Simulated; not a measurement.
**Al₂H₂ (triplet): PBE0, B3LYP, r2SCANh over a scan of the scale of all distances, 6-31G**

How well do these functionals follow the top wave-function level for Al₂H₂ (triplet) over a scan of the scale of all distances?

Method: 6-31G, all electrons in the functionals; program: unnamed code, Gaussian basis.

To be run: PBE0, B3LYP, r2SCANh, at 0.882; 1.000; 1.138; 1.305; 1.517; 1.775; 1.987; 2.437.

15 further runs of the same task are left out: 13 that didn't finish, 2 set aside as unsound or not needed.

**1. What is computed**

The geometry derives from a PBE0/def2-TZVP stationary point (not a proven minimum). All distances are scaled together.

4 atoms, charge 0, spin multiplicity 3.

Atoms are counted from 1 here; the program's logs count them from 0.

Bond lengths: Al1–Al2 2.300 Å, Al1–H3 1.575 Å, Al2–H4 1.575 Å. Angles: Al2–Al1–H3 180.0°, Al1–Al2–H4 180.0°.

No dispersion term is added. B3LYP takes the VWN-RPA correlation.

The geometry shown and the zero of energy belong to the point 1.000. The yardstick, FCI, and other wave-function levels (R restricted, U unrestricted, valence and pair active spaces) come from earlier runs.

**2. PBE0, 0.882**

File in.yaml:

```yaml
crystal:
  periodic: [false, false, false]
  atoms:
    - {symbol: Al, position_ang: [0.000000, 0.000000, 1.014305]}
    - {symbol: Al, position_ang: [0.000000, 0.000000, -1.014305]}
    - {symbol: H, position_ang: [0.000000, 0.000000, 2.403052]}
    - {symbol: H, position_ang: [0.000000, 0.000000, -2.403052]}
basis:
  gaussian: {orbitals: 6-31G}
magnetization: {spin_polarized: true, initial_magnetization: 2}
hamiltonian: {xc: {name: PBE0}}
output: {forces: true, orbitals: {seedname: orbitals}}
```

Started as:

```bash
> dft run in.yaml --threads 1 --pin off --events-out ev --progress --plain --max-ram 2393MiB
```

Log:

```text
Functional definition: PBE0
  name "PBE0"
  cite "Adamo & Barone, J. Chem. Phys. 110, 6158 (1999) doi:10.1063/1.478522"
  cite "Perdew, Burke & Ernzerhof, Phys. Rev. Lett. 77, 3865 (1996) doi:10.1103/PhysRevLett.77.3865"
  parent pbe
  parameter a = 0.25
  parameter kappa = 0.804
  parameter beta = 0.06672455060314922
  exchange = (1 - a)*pbe_x(kappa = kappa, mu = beta*pi^2/3) + a*exact_x
  correlation = pbe_c(beta = beta)
340 factors; integrals over basis functions are off by at most 1.1e-4 eV
mean field evaluation 1: about -13214.3221 eV, gradient 5.2e0 eV
mean field evaluation 2: about -13214.5602 eV, gradient 1.4e0 eV
mean field evaluation 4: about -13214.6233 eV, gradient 3.2e-1 eV
mean field evaluation 8: about -13214.6250 eV, gradient 2.5e-3 eV
mean field -13214.62504792 eV, -485.6285133166 hartree, gradient 1.5e-5 eV, S^2 2.006171; 0 other end points of the search recorded, 0 dependent functions left out
the calculation of the forces begins
reference -13214.62508219 eV, -485.6285145759 hartree; 15, 13 occupied and 15, 17 virtual orbitals, 340 factors
Total energy: -13214.62508219 eV, -485.6285145759 hartree
Atom 0 at     0.000000     0.000000     1.014305 Å, force    -0.000000    -0.000000     1.998101 eV/Å
Atom 1 at     0.000000     0.000000    -1.014305 Å, force     0.000000     0.000000    -1.998101 eV/Å
Atom 2 at     0.000000     0.000000     2.403052 Å, force     0.000000    -0.000000     4.104268 eV/Å
Atom 3 at     0.000000     0.000000    -2.403052 Å, force     0.000000    -0.000000    -4.104268 eV/Å
Dipole moment:    -0.000000    -0.000000    -0.000000 e Å
```

It took 1.5 s on 1 thread of Arm Neoverse V1, shared host.

From the report: ⟨S²⟩ of the determinant 2.006 (pure triplet: 2.00).

**3. PBE0, 1.000**

File in.yaml:

```yaml
crystal:
  periodic: [false, false, false]
  atoms:
    - {symbol: Al, position_ang: [0.000000, 0.000000, 1.150006]}
    - {symbol: Al, position_ang: [0.000000, 0.000000, -1.150006]}
    - {symbol: H, position_ang: [0.000000, 0.000000, 2.724549]}
    - {symbol: H, position_ang: [0.000000, 0.000000, -2.724549]}
basis:
  gaussian: {orbitals: 6-31G}
magnetization: {spin_polarized: true, initial_magnetization: 2}
hamiltonian: {xc: {name: PBE0}}
output: {forces: true, orbitals: {seedname: orbitals}}
```

Launched as before.

Log, shortened:

```text
Functional definition: PBE0
  name "PBE0"
  cite "Adamo & Barone, J. Chem. Phys. 110, 6158 (1999) doi:10.1063/1.478522"
  cite "Perdew, Burke & Ernzerhof, Phys. Rev. Lett. 77, 3865 (1996) doi:10.1103/PhysRevLett.77.3865"
  parent pbe
[...]
340 factors; integrals over basis functions are off by at most 1.3e-4 eV
[...]
mean field -13216.13057985 eV, -485.6838405945 hartree, gradient 1.0e-5 eV, S^2 2.009329; 0 other end points of the search recorded, 0 dependent functions left out
[...]
reference -13216.13061506 eV, -485.6838418883 hartree; 15, 13 occupied and 15, 17 virtual orbitals, 340 factors
Total energy: -13216.13061506 eV, -485.6838418883 hartree
Atom 0 at     0.000000     0.000000     1.150006 Å, force    -0.000000     0.000000     0.196670 eV/Å
Atom 1 at     0.000000     0.000000    -1.150006 Å, force     0.000000    -0.000000    -0.196670 eV/Å
Atom 2 at     0.000000     0.000000     2.724549 Å, force    -0.000000    -0.000000     0.227746 eV/Å
Atom 3 at     0.000000     0.000000    -2.724549 Å, force    -0.000000    -0.000000    -0.227746 eV/Å
Dipole moment:     0.000000     0.000000    -0.000000 e Å
```

Wall time 1.5 s (1 thread of Arm Neoverse V1, shared host).

From the report: ⟨S²⟩ of the determinant 2.009 (pure triplet: 2.00).

Orbitals, density, ELF and potential are computed afterwards from the orbital file.

Frontier orbitals at PBE0/6-31G (alpha spin), with the share of their density that lies nearest to each atom:

| orbital | energy (eV) | lies on |
| --- | --- | --- |
| HOMO-1 | -5.19 | Al1, Al2 about 45 % each |
| HOMO | -5.19 | Al1, Al2 about 45 % each |
| LUMO | -1.59 | Al1, Al2 about 32 % each; H3, H4 about 18 % each |

ELF in a plane through or near 4 of the atoms.

Ten even steps from '0' (0.00) to '9' (1.00):
```
0000000000011221100000000000
0000000000123333210000000000
0000000011234554321100000000
0000011223345665433221100000
0000023333456776543333200000
0000477765456886545677740000
0002899985225885225799982000
0005999983001881003899995000
0007999980662671662799997000
0008999970773464881799998000
0008999970763464871799998000
0007999981662671761799997000
0005999983111881103899995000
0002899975225885225799982000
0000477765456886545677740000
0000023333456776543333200000
0000011223345665433221100000
0000000011234554321100000000
0000000000123333210000000000
0000000000011221100000000000
```
The map spans 10.6 Å across and 5.2 Å up, centred on the molecule. Atoms in the plane (x, y in Å): Al1 (1.2, 0.0), Al2 (-1.2, 0.0), H3 (2.7, 0.0), H4 (-2.7, 0.0).

log10 of the density (e/Å³) in the same plane.

Ten even steps from '0' (-4.0) to '9' (1.5):
```
0000001122223333222211100000
0000011223333333333221100000
0000122333344444433332210000
0001223344444444444433221000
0001233444444444444443321000
0012334455555555555544432100
0012345555555555555555432100
0013455666666666666665543100
0123456666887667886666543210
0123467766998667997677643210
0123467766998667997677643210
0123456666887667886666543210
0013455666666666666665543100
0012345555555555555555432100
0012334455555555555544432100
0001233444444444444443321000
0001223344444444444433221000
0000122333344444433332210000
0000011223333333333221100000
0000001122223333222211000000
```
The map spans 10.6 Å across and 5.2 Å up, centred on the molecule. Atoms in the plane (x, y in Å): Al1 (1.2, 0.0), Al2 (-1.2, 0.0), H3 (2.7, 0.0), H4 (-2.7, 0.0).

On the surface of density 0.002 e/bohr³ the electrostatic potential runs from -0.10 to 0.89 V.

The spin density lies nearest to Al1, Al2 about 44 % each; H3, H4 about 6 % each.

**4. PBE0, 1.138**

File in.yaml:

```yaml
crystal:
  periodic: [false, false, false]
  atoms:
    - {symbol: Al, position_ang: [0.000000, 0.000000, 1.308707]}
    - {symbol: Al, position_ang: [0.000000, 0.000000, -1.308707]}
    - {symbol: H, position_ang: [0.000000, 0.000000, 3.100537]}
    - {symbol: H, position_ang: [0.000000, 0.000000, -3.100537]}
basis:
  gaussian: {orbitals: 6-31G}
magnetization: {spin_polarized: true, initial_magnetization: 2}
hamiltonian: {xc: {name: PBE0}}
output: {forces: true, orbitals: {seedname: orbitals}}
```

Same command.

Log, shortened:

```text
Functional definition: PBE0
  name "PBE0"
  cite "Adamo & Barone, J. Chem. Phys. 110, 6158 (1999) doi:10.1063/1.478522"
  cite "Perdew, Burke & Ernzerhof, Phys. Rev. Lett. 77, 3865 (1996) doi:10.1103/PhysRevLett.77.3865"
  parent pbe
[...]
340 factors; integrals over basis functions are off by at most 1.4e-4 eV
[...]
mean field -13215.35865918 eV, -485.6554730330 hartree, gradient 9.4e-6 eV, S^2 2.017266; 4 other end points of the search recorded, 0 dependent functions left out
[...]
reference -13215.35869393 eV, -485.6554743100 hartree; 15, 13 occupied and 15, 17 virtual orbitals, 340 factors
Total energy: -13215.35869393 eV, -485.6554743100 hartree
Atom 0 at     0.000000     0.000000     1.308707 Å, force     0.000000     0.000000    -0.415433 eV/Å
Atom 1 at     0.000000     0.000000    -1.308707 Å, force     0.000000     0.000000     0.415433 eV/Å
Atom 2 at     0.000000     0.000000     3.100537 Å, force    -0.000000    -0.000000    -1.799585 eV/Å
Atom 3 at     0.000000     0.000000    -3.100537 Å, force    -0.000000    -0.000000     1.799585 eV/Å
Dipole moment:    -0.000000    -0.000000     0.000000 e Å
```

Run time: 3.6 s. Hardware: 1 thread of Arm Neoverse V1, shared host.

From the report: ⟨S²⟩ of the determinant 2.017 (pure triplet: 2.00).

From 1.000: +74.5 kJ/mol.

**5. PBE0, 1.305**

File in.yaml:

```yaml
crystal:
  periodic: [false, false, false]
  atoms:
    - {symbol: Al, position_ang: [0.000000, 0.000000, 1.500758]}
    - {symbol: Al, position_ang: [0.000000, 0.000000, -1.500758]}
    - {symbol: H, position_ang: [0.000000, 0.000000, 3.555536]}
    - {symbol: H, position_ang: [0.000000, 0.000000, -3.555536]}
basis:
  gaussian: {orbitals: 6-31G}
magnetization: {spin_polarized: true, initial_magnetization: 2}
hamiltonian: {xc: {name: PBE0}}
output: {orbitals: {seedname: orbitals}}
```

The command is unchanged.

Log, shortened:

```text
Functional definition: PBE0
  name "PBE0"
  cite "Adamo & Barone, J. Chem. Phys. 110, 6158 (1999) doi:10.1063/1.478522"
  cite "Perdew, Burke & Ernzerhof, Phys. Rev. Lett. 77, 3865 (1996) doi:10.1103/PhysRevLett.77.3865"
  parent pbe
[...]
340 factors; integrals over basis functions are off by at most 1.2e-4 eV
[...]
mean field -13214.16038668 eV, -485.6114373310 hartree, gradient 6.8e-6 eV, S^2 2.027555; 3 other end points of the search recorded, 0 dependent functions left out
reference -13214.16042072 eV, -485.6114385817 hartree; 15, 13 occupied and 15, 17 virtual orbitals, 340 factors
Total energy: -13214.16042072 eV, -485.6114385817 hartree
```

It took 2 s on 1 thread of Arm Neoverse V1, shared host.

From the report: ⟨S²⟩ of the determinant 2.028 (pure triplet: 2.00).

From 1.000: +190.1 kJ/mol.

**6. PBE0, 1.517**

File in.yaml:

```yaml
crystal:
  periodic: [false, false, false]
  atoms:
    - {symbol: Al, position_ang: [0.000000, 0.000000, 1.744559]}
    - {symbol: Al, position_ang: [0.000000, 0.000000, -1.744559]}
    - {symbol: H, position_ang: [0.000000, 0.000000, 4.133141]}
    - {symbol: H, position_ang: [0.000000, 0.000000, -4.133141]}
basis:
  gaussian: {orbitals: 6-31G}
magnetization: {spin_polarized: true, initial_magnetization: 2}
hamiltonian: {xc: {name: PBE0}}
output: {orbitals: {seedname: orbitals}}
```

Same command.

Log, shortened:

```text
Functional definition: PBE0
  name "PBE0"
  cite "Adamo & Barone, J. Chem. Phys. 110, 6158 (1999) doi:10.1063/1.478522"
  cite "Perdew, Burke & Ernzerhof, Phys. Rev. Lett. 77, 3865 (1996) doi:10.1103/PhysRevLett.77.3865"
  parent pbe
[...]
340 factors; integrals over basis functions are off by at most 1.3e-4 eV
[...]
mean field -13212.66466831 eV, -485.5564706946 hartree, gradient 1.3e-5 eV, S^2 2.107532; 5 other end points of the search recorded, 0 dependent functions left out
reference -13212.66470144 eV, -485.5564719122 hartree; 15, 13 occupied and 15, 17 virtual orbitals, 340 factors
Total energy: -13212.66470144 eV, -485.5564719122 hartree
```

It took 1.9 s on 1 thread of Arm Neoverse V1, shared host.

From the report: ⟨S²⟩ of the determinant 2.108 (pure triplet: 2.00).

From 1.000: +334.4 kJ/mol.

**7. PBE0, 1.775**

File in.yaml:

```yaml
crystal:
  periodic: [false, false, false]
  atoms:
    - {symbol: Al, position_ang: [0.000000, 0.000000, 2.041261]}
    - {symbol: Al, position_ang: [0.000000, 0.000000, -2.041261]}
    - {symbol: H, position_ang: [0.000000, 0.000000, 4.836074]}
    - {symbol: H, position_ang: [0.000000, 0.000000, -4.836074]}
basis:
  gaussian: {orbitals: 6-31G}
magnetization: {spin_polarized: true, initial_magnetization: 2}
hamiltonian: {xc: {name: PBE0}}
output: {forces: true, orbitals: {seedname: orbitals}}
```

Same command.

Log, shortened:

```text
Functional definition: PBE0
  name "PBE0"
  cite "Adamo & Barone, J. Chem. Phys. 110, 6158 (1999) doi:10.1063/1.478522"
  cite "Perdew, Burke & Ernzerhof, Phys. Rev. Lett. 77, 3865 (1996) doi:10.1103/PhysRevLett.77.3865"
  parent pbe
[...]
340 factors; integrals over basis functions are off by at most 2.2e-4 eV
[...]
mean field -13211.28708376 eV, -485.5058453960 hartree, gradient 2.1e-5 eV, S^2 2.230044; 17 other end points of the search recorded, 0 dependent functions left out
[...]
reference -13211.28711734 eV, -485.5058466301 hartree; 15, 13 occupied and 15, 17 virtual orbitals, 340 factors
WARN: the results are in doubt because the forces break the atoms' symmetry
Total energy: -13211.28711734 eV, -485.5058466301 hartree
Atom 0 at     0.000000     0.000000     2.041261 Å, force     0.000000    -0.000000    -0.018314 eV/Å
Atom 1 at     0.000000     0.000000    -2.041261 Å, force    -0.000000     0.000000    -0.963188 eV/Å
Atom 2 at     0.000000     0.000000     4.836074 Å, force    -0.000000    -0.000000    -0.425215 eV/Å
Atom 3 at     0.000000     0.000000    -4.836074 Å, force     0.000000    -0.000000     1.406717 eV/Å
Dipole moment:    -0.000000    -0.000000     0.434507 e Å
In doubt: the forces break the atoms' symmetry
```

Wall time 7 s (1 thread of Arm Neoverse V1, shared host).

From the report: ⟨S²⟩ of the determinant 2.230 (pure triplet: 2.00). The program marks this result as in doubt; its last lines say why.

From 1.000: +467.3 kJ/mol.

**8. PBE0, 1.987**

File in.yaml:

```yaml
crystal:
  periodic: [false, false, false]
  atoms:
    - {symbol: Al, position_ang: [0.000000, 0.000000, 2.285062]}
    - {symbol: Al, position_ang: [0.000000, 0.000000, -2.285062]}
    - {symbol: H, position_ang: [0.000000, 0.000000, 5.413679]}
    - {symbol: H, position_ang: [0.000000, 0.000000, -5.413679]}
basis:
  gaussian: {orbitals: 6-31G}
magnetization: {spin_polarized: true, initial_magnetization: 2}
hamiltonian: {xc: {name: PBE0}}
output: {orbitals: {seedname: orbitals}}
```

Same command.

Log, shortened:

```text
Functional definition: PBE0
  name "PBE0"
  cite "Adamo & Barone, J. Chem. Phys. 110, 6158 (1999) doi:10.1063/1.478522"
  cite "Perdew, Burke & Ernzerhof, Phys. Rev. Lett. 77, 3865 (1996) doi:10.1103/PhysRevLett.77.3865"
  parent pbe
[...]
340 factors; integrals over basis functions are off by at most 3.0e-4 eV
[...]
mean field -13210.65918706 eV, -485.4827706181 hartree, gradient 1.4e-6 eV, S^2 2.499630; 17 other end points of the search recorded, 0 dependent functions left out
reference -13210.65922239 eV, -485.4827719164 hartree; 15, 13 occupied and 15, 17 virtual orbitals, 340 factors
Total energy: -13210.65922239 eV, -485.4827719164 hartree
```

Run time: 12 s. Hardware: 1 thread of Arm Neoverse V1, shared host.

From the report: ⟨S²⟩ of the determinant 2.500 (pure triplet: 2.00).

From 1.000: +527.9 kJ/mol.

**9. PBE0, 2.437**

File in.yaml:

```yaml
crystal:
  periodic: [false, false, false]
  atoms:
    - {symbol: Al, position_ang: [0.000000, 0.000000, 2.802565]}
    - {symbol: Al, position_ang: [0.000000, 0.000000, -2.802565]}
    - {symbol: H, position_ang: [0.000000, 0.000000, 6.639726]}
    - {symbol: H, position_ang: [0.000000, 0.000000, -6.639726]}
basis:
  gaussian: {orbitals: 6-31G}
magnetization: {spin_polarized: true, initial_magnetization: 2}
hamiltonian: {xc: {name: PBE0}}
output: {forces: true, orbitals: {seedname: orbitals}}
```

The command is unchanged.

Log, shortened:

```text
Functional definition: PBE0
  name "PBE0"
  cite "Adamo & Barone, J. Chem. Phys. 110, 6158 (1999) doi:10.1063/1.478522"
  cite "Perdew, Burke & Ernzerhof, Phys. Rev. Lett. 77, 3865 (1996) doi:10.1103/PhysRevLett.77.3865"
  parent pbe
[...]
342 factors; integrals over basis functions are off by at most 1.9e-4 eV
[...]
mean field -13210.11769970 eV, -485.4628713248 hartree, gradient 4.2e-6 eV, S^2 2.863536; 32 other end points of the search recorded, 0 dependent functions left out
[...]
reference -13210.11774045 eV, -485.4628728222 hartree; 15, 13 occupied and 15, 17 virtual orbitals, 342 factors
WARN: the results are in doubt because the forces break the atoms' symmetry
Total energy: -13210.11774045 eV, -485.4628728222 hartree
Atom 0 at     0.000000     0.000000     2.802565 Å, force     0.000000     0.000000    -0.040307 eV/Å
Atom 1 at     0.000000     0.000000    -2.802565 Å, force     0.000000    -0.000000    -0.222713 eV/Å
Atom 2 at     0.000000     0.000000     6.639726 Å, force    -0.000000     0.000000    -0.019427 eV/Å
Atom 3 at     0.000000     0.000000    -6.639726 Å, force    -0.000000     0.000000     0.282447 eV/Å
Dipole moment:    -0.000000    -0.000000     0.174394 e Å
In doubt: the forces break the atoms' symmetry
```

Wall time 25 s (1 thread of Arm Neoverse V1, shared host).

From the report: ⟨S²⟩ of the determinant 2.864 (pure triplet: 2.00). The determinant is far from a pure spin state, so its energy mixes those of several spin states (harmless only where they are near-degenerate, as at dissociation). Mind the lines of doubt at the end of the log.

From 1.000: +580.2 kJ/mol.

**10. B3LYP, 0.882**

File in.yaml:

```yaml
crystal:
  periodic: [false, false, false]
  atoms:
    - {symbol: Al, position_ang: [0.000000, 0.000000, 1.014305]}
    - {symbol: Al, position_ang: [0.000000, 0.000000, -1.014305]}
    - {symbol: H, position_ang: [0.000000, 0.000000, 2.403052]}
    - {symbol: H, position_ang: [0.000000, 0.000000, -2.403052]}
basis:
  gaussian: {orbitals: 6-31G}
magnetization: {spin_polarized: true, initial_magnetization: 2}
hamiltonian: {xc: {name: B3LYP}}
```

Launched as before.

Log, shortened:

```text
Functional definition: B3LYP
  name "B3LYP"
  cite "Stephens, Devlin, Chabalowski & Frisch, J. Phys. Chem. 98, 11623 (1994) doi:10.1021/j100096a001"
  cite "Becke, Phys. Rev. A 38, 3098 (1988) doi:10.1103/PhysRevA.38.3098"
  cite "Lee, Yang & Parr, Phys. Rev. B 37, 785 (1988) doi:10.1103/PhysRevB.37.785"
  cite "Vosko, Wilk & Nusair, Can. J. Phys. 58, 1200 (1980) doi:10.1139/p80-159"
[...]
340 factors; integrals over basis functions are off by at most 1.1e-4 eV
[...]
mean field -13221.98518865 eV, -485.8989934994 hartree, gradient 1.1e-6 eV, S^2 2.003481; 0 other end points of the search recorded, 0 dependent functions left out
reference -13221.98541380 eV, -485.8990017737 hartree; 15, 13 occupied and 15, 17 virtual orbitals, 340 factors
Total energy: -13221.98541380 eV, -485.8990017737 hartree
```

Wall time 1.2 s (1 thread of Arm Neoverse V1, shared host).

From the report: ⟨S²⟩ of the determinant 2.003 (pure triplet: 2.00).

**11. B3LYP, 1.000**

File in.yaml:

```yaml
crystal:
  periodic: [false, false, false]
  atoms:
    - {symbol: Al, position_ang: [0.000000, 0.000000, 1.150006]}
    - {symbol: Al, position_ang: [0.000000, 0.000000, -1.150006]}
    - {symbol: H, position_ang: [0.000000, 0.000000, 2.724549]}
    - {symbol: H, position_ang: [0.000000, 0.000000, -2.724549]}
basis:
  gaussian: {orbitals: 6-31G}
magnetization: {spin_polarized: true, initial_magnetization: 2}
hamiltonian: {xc: {name: B3LYP}}
```

Launched as before.

Log, shortened:

```text
Functional definition: B3LYP
  name "B3LYP"
  cite "Stephens, Devlin, Chabalowski & Frisch, J. Phys. Chem. 98, 11623 (1994) doi:10.1021/j100096a001"
  cite "Becke, Phys. Rev. A 38, 3098 (1988) doi:10.1103/PhysRevA.38.3098"
  cite "Lee, Yang & Parr, Phys. Rev. B 37, 785 (1988) doi:10.1103/PhysRevB.37.785"
  cite "Vosko, Wilk & Nusair, Can. J. Phys. 58, 1200 (1980) doi:10.1139/p80-159"
[...]
340 factors; integrals over basis functions are off by at most 1.3e-4 eV
[...]
mean field -13223.44767784 eV, -485.9527389860 hartree, gradient 1.8e-5 eV, S^2 2.005552; 0 other end points of the search recorded, 0 dependent functions left out
reference -13223.44791336 eV, -485.9527476409 hartree; 15, 13 occupied and 15, 17 virtual orbitals, 340 factors
Total energy: -13223.44791336 eV, -485.9527476409 hartree
```

Run time: 1.3 s. Hardware: 1 thread of Arm Neoverse V1, shared host.

From the report: ⟨S²⟩ of the determinant 2.006 (pure triplet: 2.00).

**12. B3LYP, 1.138**

File in.yaml:

```yaml
crystal:
  periodic: [false, false, false]
  atoms:
    - {symbol: Al, position_ang: [0.000000, 0.000000, 1.308707]}
    - {symbol: Al, position_ang: [0.000000, 0.000000, -1.308707]}
    - {symbol: H, position_ang: [0.000000, 0.000000, 3.100537]}
    - {symbol: H, position_ang: [0.000000, 0.000000, -3.100537]}
basis:
  gaussian: {orbitals: 6-31G}
magnetization: {spin_polarized: true, initial_magnetization: 2}
hamiltonian: {xc: {name: B3LYP}}
```

The command is unchanged.

Log, shortened:

```text
Functional definition: B3LYP
  name "B3LYP"
  cite "Stephens, Devlin, Chabalowski & Frisch, J. Phys. Chem. 98, 11623 (1994) doi:10.1021/j100096a001"
  cite "Becke, Phys. Rev. A 38, 3098 (1988) doi:10.1103/PhysRevA.38.3098"
  cite "Lee, Yang & Parr, Phys. Rev. B 37, 785 (1988) doi:10.1103/PhysRevB.37.785"
  cite "Vosko, Wilk & Nusair, Can. J. Phys. 58, 1200 (1980) doi:10.1139/p80-159"
[...]
340 factors; integrals over basis functions are off by at most 1.4e-4 eV
[...]
mean field -13222.67821037 eV, -485.9244615780 hartree, gradient 1.0e-5 eV, S^2 2.010966; 6 other end points of the search recorded, 0 dependent functions left out
reference -13222.67845108 eV, -485.9244704238 hartree; 15, 13 occupied and 15, 17 virtual orbitals, 340 factors
Total energy: -13222.67845108 eV, -485.9244704238 hartree
```

Wall time 4.1 s (1 thread of Arm Neoverse V1, shared host).

From the report: ⟨S²⟩ of the determinant 2.011 (pure triplet: 2.00).

From 1.000: +74.2 kJ/mol.

(Continued in part 2 of 2.)
